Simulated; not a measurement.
# Sb₂Ru: computed property card

Sb2Ru:
```xyz
6
Lattice="5.9462 0.0000 0.0000 0.0000 6.6759 0.0000 0.0000 0.0000 3.1768" Properties=species:S:1:pos:R:3 pbc="T T T"
Sb     1.0825     2.3960     0.0000
Sb     4.8638     4.2798     0.0000
Sb     4.0556     0.9419     1.5884
Sb     1.8906     5.7340     1.5884
Ru     0.0000     0.0000     0.0000
Ru     2.9731     3.3379     1.5884
```

Space group Pnnm (No. 58); conventional cell a = 5.946 Å, b = 6.676 Å, c = 3.177 Å, α = β = γ = 90.00°.

Method: HSE06 in a plane-wave PAW code. Structure relaxed to zero pressure with the same functional. Other levels are named where they apply.

**Cell and energy**

| Quantity | Result |
|---|---|
| Volume per atom | 21.02 Å³ |
| Density | 9.07 g/cm³ |

**Electronic structure**

| Quantity | Value |
|---|---|
| Band gap | 0.49 eV (indirect) |
| Valence-band maximum | at R (k = 0.500, 0.500, 0.500 in fractions of the reciprocal vectors) |
| Conduction-band minimum | on the Γ–Z line, 56 % of the way from Γ (k = 0.000, 0.000, 0.279 in fractions of the reciprocal vectors) (2 equivalent valleys) |
| Smallest direct gap on the standard path | 1.22 eV |

**Mechanics**

| Item | Result |
|---|---|
| Bulk modulus (Birch–Murnaghan fit) | 1340 kbar |
| Pressure derivative B′ | 4.8 |

**Charges**

| Quantity | Value |
|---|---|
| Bader charges | Sb +0.24, Ru -0.48 e |

Measured values beside these (the calculation is for a static lattice, so differences also hold thermal and zero-point effects unless the basis says static lattice):

| quantity | measured | HSE06 | basis and source |
|---|---|---|---|
| gap (eV) | 0.29 | 0.49 (no spin–orbit coupling) | indirect, transport; temperature not stated; as given in Jan M Tomczak, Journal of Physics Condensed Matter (2018), arXiv:1802.07220 |

The workflow started from a Materials Project entry (that database holds measured and hypothetical structures alike); the Crystallography Open Database files this formula in space group No. 58, but the cells were not matched. Whether it is the stable phase at ambient conditions was not checked. The HSE06 relaxation kept the symmetry of its start; its stability against distortions is not shown here. No spin polarisation was allowed. The hybrid was solved on a coarse mesh, the path and, where they were found, the r²SCAN edge points; its band edges are the extreme levels among these. Spin–orbit coupling is left out wherever it is not named.

Potentials: the later of the program's two PAW sets.
